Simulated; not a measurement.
**Question.** Au (fcc (Cu type), space group No. 225) is relaxed with r²SCAN+D4 (plane waves, PAW). What lattice parameters of the conventional cell result?

**Answer.** a = 4.108 Å.

Measured, for comparison: a (Å) 4.062 [static lattice; 0 K; as given in Daniel Mejia-Rodriguez, S. B. Trickey, Physical review. B. (2018), arXiv:1807.09216] against 4.108. The calculation is for a static lattice.

Space group Fm-3m (fcc (Cu type)). The r²SCAN+D4 relaxation kept the symmetry of its start. The pairwise dispersion correction was not fitted to metals. Spin–orbit coupling is left out wherever it is not named.

Potentials: the earlier of the program's two PAW sets. The files were generated under PBE; for other functionals the program regenerates the frozen cores, and for LDA and PBEsol the local potential too.
